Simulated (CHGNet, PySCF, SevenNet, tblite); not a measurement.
**Lattice constant a of zinc-blende InAs: levels of theory against measurement**

Reference value: 6.047 Å (measured, static lattice: zero-point anharmonic expansion removed; as tabulated in Mejia-Rodriguez and Trickey (2018), arXiv:1807.09216).

| level (code) | value (Å) | error (%) |
|---|---|---|
| IPEA1-xTB (tblite) | 6.189 | +2.35 |
| CHGNet-r²SCAN | 6.111 | +1.06 |
| SevenNet-0 | 6.191 | +2.38 |
| Hartree–Fock (PySCF) | 6.166 ± 0.02 | +1.97 |
| MP2 (PySCF) | 6.154 ± 0.02 | +1.77 |

Leaving aside IPEA1-xTB (doubt noted below): Closest of the ranked levels: CHGNet-r²SCAN (+1.06 %). Farthest off among them: SevenNet-0 (+2.38 %). Every ranked level misses the reference by more than 0.5 %. Even the nearest is off by 1.06 %. All 4 levels lie above the reference.

A ± on a computed value is a rough bar: the spread of its extrapolation, a floor set from checks against published values, or a statistical error. MP2: the In 4d shell is left out of the correlation, and the ± does not cover this, so the miss is not that of MP2 alone. IPEA1-xTB: this parameter set was refitted to ionisation energies, not structures. IPEA1-xTB: the gap of the solid is closed in this run. IPEA1-xTB: the run uses a supercell at the zone centre in place of a k mesh.

Machine-learned potentials (CHGNet-r²SCAN, SevenNet-0) are trained on DFT data: a solid inside that data is no test of them.

Differences are worked out from the printed values.
